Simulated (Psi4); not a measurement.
# wB97X/6-31G(d) (spherical functions) run of C4H5N ((Z)-2-Butenenitrile)

Aim: the vertical singlet–triplet gap of C4H5N ((Z)-2-Butenenitrile) at wB97X/6-31G* (spherical functions), from 2 runs. 

The calculation is run with Psi4 1.11.

1 further run of the same task is left out (set aside as unsound or not needed). Runs told in other sessions of the task aren't counted.

**Experimental background.**

NIST CCCBDB quotes, for the gas: dipole moment 4.08 D.

The results are compared with them further down.

### Step 1. The system as given

C4H5N has 10 atoms, charge 0, and is taken as a singlet. SMILES: `C/C=C\C#N`. The coordinates come from a PBE0-D4/def2-TZVP relaxation.

Bond lengths: C1–C2 1.482 Å, C2–C3 1.335 Å, C3–C4 1.422 Å, C4–N5 1.153 Å, C1–H6 1.090 Å, C1–H7 1.094 Å, C1–H8 1.094 Å, C2–H9 1.087 Å, C3–H10 1.084 Å. Some angles: C1–C2–C3 125.9°, C2–C3–C4 122.8°, C3–C4–N5 179.4°, C1–C2–H9 117.0°, C3–C2–H9 117.1°, C2–C1–H6 112.1°, C2–C1–H7 110.3°, C2–C1–H8 110.3°, C2–C3–H10 121.1°, C4–C3–H10 116.1°.

### Step 2. Energy and forces at wB97X/6-31G(d) (spherical functions)

Input file c4h5n.xyz:

```xyz
10
C4H5N
C     -0.874350    -0.903410     0.329390
C      0.499540    -0.370780     0.490720
C      1.000340     0.703190    -0.123930
C      0.245920     1.488860    -1.037750
N     -0.355550     2.133460    -1.780250
H     -1.464900    -0.309790    -0.368830
H     -0.841030    -1.937140    -0.028320
H     -1.388710    -0.925420     1.295110
H      1.158350    -0.903380     1.171210
H      2.020400     1.024390     0.052650
```

Input file run.py:

```python
import psi4

psi4.set_memory(2200000000)
psi4.set_num_threads(1)
psi4.core.set_output_file('run.log', False)

with open('c4h5n.xyz') as f:
    atoms = ''.join(f.readlines()[2:])
geom = psi4.geometry('0 1\n' + atoms + 'symmetry c1')

options = {'basis': '6-31G*', 'puream': True, 'e_convergence': 1e-09, 'd_convergence': 1e-08, 'scf_type': 'pk', 'dft_radial_points': 99, 'dft_spherical_points': 590}
psi4.set_options(options)

energy_value = psi4.gradient("wb97x", molecule=geom)
print('gradient / Eh bohr^-1')
print(energy_value.np.round(6))
for k, v in sorted(psi4.core.scalar_variables().items()):
    print(f'{k:45s} {v:18.10f}')
```

Launch:

```console
python run.py
```

run.log, shortened:

```text
[...]
  Running in c1 symmetry.
[...]
  Nuclear repulsion =  142.540530378907960
[...]
  Multiplicity = 1
[...]
  Nalpha       = 18
  Nbeta        = 18
[...]
    Number of basis functions: 80
[...]
   @RKS iter   1:  -209.93111208116454   -9.04842e-01   6.83503e-03 ADIIS/DIIS
[...]
   @RKS iter  13:  -210.08681774144080   -1.39266e-12   3.29902e-09 DIIS
[...]
    Orbital Energies [Eh]
    ---------------------
    Doubly Occupied:
       1A    -14.408669     2A    -10.311208     3A    -10.307982
       4A    -10.305753     5A    -10.276498     6A     -1.033227
       7A     -0.961046     8A     -0.858483     9A     -0.744191
      10A     -0.630511    11A     -0.598658    12A     -0.547390
      13A     -0.509158    14A     -0.495963    15A     -0.477735
      16A     -0.464344    17A     -0.434639    18A     -0.367721
[...]
  @RKS Final Energy:  -210.08681774144080
   => Energetics <=
    Nuclear Repulsion Energy =            142.5405303789079596
    One-Electron Energy =                -563.8279862161741676
    Two-Electron Energy =                 232.2431655116137961
    DFT Exchange-Correlation Energy =     -21.0425274157884097
    Empirical Dispersion Energy =           0.0000000000000000
    VV10 Nonlocal Energy =                  0.0000000000000000
    Total Energy =                       -210.0868177414407967
[...]
 Multipole Moments:
 ------------------------------------------------------------------------------------
     Multipole            Electronic (a.u.)      Nuclear  (a.u.)        Total (a.u.)
 ------------------------------------------------------------------------------------
 L = 1.  Multiply by 2.5417464519 to convert [e a0] to [Debye]
 Dipole X            :          1.3498040           -0.8290765            0.5207275
 Dipole Y            :          4.3774108           -5.5089214           -1.1315106
 Dipole Z            :         -2.7914682            3.8731559            1.0816877
 Magnitude           :                                                    1.6497035
[...]
  -Total Gradient:
     Atom            X                  Y                   Z
    ------   -----------------  -----------------  -----------------
       1        0.004895544724     0.003423615197    -0.000594517459
       2       -0.004642622615    -0.001136603154    -0.001053904664
       3       -0.006263284861     0.003667333019    -0.005401679690
       4       -0.002679633243     0.002423059584    -0.002965552026
       5        0.008720635695    -0.008799784649     0.010347245720
       6        0.001293345487    -0.001113081013     0.001387920243
       7        0.000101886029     0.001260114641     0.000937317873
       8        0.000975713870    -0.000360889744    -0.001176431253
       9       -0.000899995916     0.001041184426    -0.001168606994
      10       -0.001508428246    -0.000408588240    -0.000311670689
[...]
```

Standard output:

```text
gradient / Eh bohr^-1
[[ 0.004896  0.003424 -0.000595]
 [-0.004643 -0.001137 -0.001054]
 [-0.006263  0.003667 -0.005402]
 [-0.00268   0.002423 -0.002966]
 [ 0.008721 -0.0088    0.010347]
 [ 0.001293 -0.001113  0.001388]
 [ 0.000102  0.00126   0.000937]
 [ 0.000976 -0.000361 -0.001176]
 [-0.0009    0.001041 -0.001169]
 [-0.001508 -0.000409 -0.000312]]
CURRENT ENERGY                                   -210.0868177414
CURRENT REFERENCE ENERGY                         -210.0868177414
DD SOLVATION ENERGY                                 0.0000000000
DFT FUNCTIONAL TOTAL ENERGY                      -210.0868177414
DFT TOTAL ENERGY                                 -210.0868177414
DFT VV10 ENERGY                                     0.0000000000
DFT XC ENERGY                                     -21.0425274158
GRID ELECTRONS ALPHA                               17.9999978029
GRID ELECTRONS BETA                                17.9999978029
GRID ELECTRONS TOTAL                               35.9999956057
NUCLEAR REPULSION ENERGY                          142.5405303789
ONE-ELECTRON ENERGY                              -563.8279862162
PCM POLARIZATION ENERGY                             0.0000000000
PE ENERGY                                           0.0000000000
SCF ITERATION ENERGY                             -210.0868177414
SCF ITERATIONS                                     13.0000000000
SCF TOTAL ENERGY                                 -210.0868177414
TWO-ELECTRON ENERGY                               232.2431655116
XC GRID RADIAL POINTS                              99.0000000000
XC GRID SPHERICAL POINTS                          590.0000000000
XC GRID TOTAL POINTS                           545686.0000000000
```

It took 19 s on 1 thread of Intel Xeon 6975P-C (Granite Rapids), shared host; peak memory 1.4 GiB.

### Step 3. The triplet: a single-point energy at U-wB97X/6-31G(d) (spherical functions)

Input file calc.in:

```
memory 2.2 GB

molecule {
  0 3
  C     -1.65228204    -1.70719748     0.62245689
  C      0.94399379    -0.70067265     0.92732640
  C      1.89036863     1.32883651    -0.23419376
  C      0.46472145     2.81353764    -1.96106329
  N     -0.67189212     4.03165510    -3.36418493
  H     -2.76825980    -0.58541826    -0.69698769
  H     -1.58931636    -3.66066407    -0.05351704
  H     -2.62428157    -1.74879035     2.44740320
  H      2.18896426    -1.70714079     2.21326613
  H      3.81800266     1.93581654     0.09949408
  units au
  symmetry c1
}

set basis 6-31G*
set reference uks
set puream true
set e_convergence 1e-09
set d_convergence 1e-08
set scf_type pk
set dft_radial_points 99
set dft_spherical_points 590
set maxiter 100

e, wfn = energy('wb97x', return_wfn=True)
```

Launch:

```console
psi4 calc.in calc.out -n 1
```

calc.out, shortened:

```text
[...]
  Running in c1 symmetry.
[...]
  Nuclear repulsion =  142.540530482370741
[...]
  Multiplicity = 3
[...]
  Nalpha       = 19
  Nbeta        = 17
[...]
    Number of basis functions: 80
[...]
   @UKS iter   1:  -209.77510702256421   -7.48837e-01   6.66383e-03 ADIIS/DIIS
[...]
   @UKS iter  18:  -209.94397793433723   -4.43379e-12   8.51433e-09 DIIS
[...]
   @S^2 Observed:                2.024566412E+00
[...]
    Orbital Energies [Eh]
    ---------------------
    Alpha Occupied:
       1A    -14.417917     2A    -10.327802     3A    -10.308067
       4A    -10.286011     5A    -10.271496     6A     -1.050393
       7A     -0.984125     8A     -0.863244     9A     -0.755365
      10A     -0.643381    11A     -0.601778    12A     -0.559971
      13A     -0.510950    14A     -0.506355    15A     -0.495756
      16A     -0.474412    17A     -0.444757    18A     -0.424236
      19A     -0.227210
    Alpha Virtual:
      20A      0.123204    21A      0.185962    22A      0.204748
      23A      0.217961    24A      0.239744    25A      0.262669
[...]
  @UKS Final Energy:  -209.94397793433723
   => Energetics <=
    Nuclear Repulsion Energy =            142.5405304823707411
    One-Electron Energy =                -563.6087358981222906
    Two-Electron Energy =                 232.1990988162196743
    DFT Exchange-Correlation Energy =     -21.0748713348053549
    Empirical Dispersion Energy =           0.0000000000000000
    VV10 Nonlocal Energy =                  0.0000000000000000
    Total Energy =                       -209.9439779343372265
  UHF NO Occupations:
  HONO-2 :   17  A 1.9913248
  HONO-1 :   18  A 1.0000000
[...]
 Multipole Moments:
 ------------------------------------------------------------------------------------
     Multipole            Electronic (a.u.)      Nuclear  (a.u.)        Total (a.u.)
 ------------------------------------------------------------------------------------
 L = 1.  Multiply by 2.5417464519 to convert [e a0] to [Debye]
 Dipole X            :          1.4258422           -0.8290765            0.5967657
 Dipole Y            :          4.5513045           -5.5089214           -0.9576168
 Dipole Z            :         -2.8930715            3.8731559            0.9800844
 Magnitude           :                                                    1.4945650
[...]
```

Wall time 26 s (1 thread of Intel Xeon 6975P-C (Granite Rapids), shared host); peak memory 1.4 GiB.

### Step 4. Results

At wB97X/6-31G* (spherical functions):

| quantity | value |
| --- | --- |
| singlet: total energy | -210.08682 Eh |
| singlet: dipole moment | 4.19 D |
| singlet: HOMO energy | -10.01 eV |
| singlet: LUMO energy | 1.22 eV |
| singlet: HOMO–LUMO gap | 11.23 eV |
| singlet: largest force on an atom | 0.830 eV/Å |
| triplet: total energy | -209.94398 Eh |
| triplet: dipole moment | 3.80 D |
| triplet: HOMO energy (highest over α and β) | -6.18 eV |
| triplet: LUMO energy (lowest over α and β) | -2.59 eV |
| triplet: ⟨S²⟩ | 2.025 |
| vertical energy of the triplet above the singlet | 3.887 eV |

At this shape the triplet lies 3.89 eV (90 kcal/mol) above the singlet. The largest force (singlet) is 0.83 eV/Å: the shape isn't a stationary point for this species at this level. At wB97X/6-31G*: Experiment gives 4.08 D for the dipole moment (NIST CCCBDB), so the computed value is 0.11 D (2.8 %) too high.
